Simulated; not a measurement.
EuS (rock salt, Fm-3m), PBEsol (plane waves, PAW), all energies at zero smearing, with the estimated change up to a 700 eV cutoff added, with one set of potentials and settings (totals compare only within such a set). Cell of 2 atoms (1 Eu, 1 S): -9553.844 eV.

```json
[
 {"element": "Eu", "reference phase": "P6_3/mmc, 2 atoms in the cell, spin-polarised", "E (eV/atom)": "-8664.4354"},
 {"element": "S", "reference phase": "Fddd, 32 atoms in the cell", "E (eV/atom)": "-884.8920"}
]
```

Formation energy per atom, worked out: (-9553.844 − 1×(-8664.4354) − 1×(-884.8920))/2 = -2.258 eV/atom (-218 kJ per mol of atoms), at 0 K, without zero-point energy or fitted corrections.

Measured, for comparison: ΔH_f (eV/atom) -2.34 [room temperature; 298 K; as given in Amanda Wang, Ryan Kingsbury, Matthew McDermott et al., Scientific Reports (2021), doi:10.1038/s41598-021-94550-5] against -2.26. The calculation is for a static lattice.

The PBEsol relaxation kept the symmetry of its start. Magnetic state: ferromagnetic, chosen from 3 collinear starts compared on coarse meshes (ties went to the first, and starts can fall back to one state), not a proven ground state. Caveat: open 4f shells can settle in a state that is not the lowest. No Hubbard U is applied. The references are the lowest solids computed at this level, not always the standard phases. Scalar-relativistic: spin–orbit coupling is off unless named, which matters more the heavier the elements.

Potentials: the later of the program's two PAW sets.
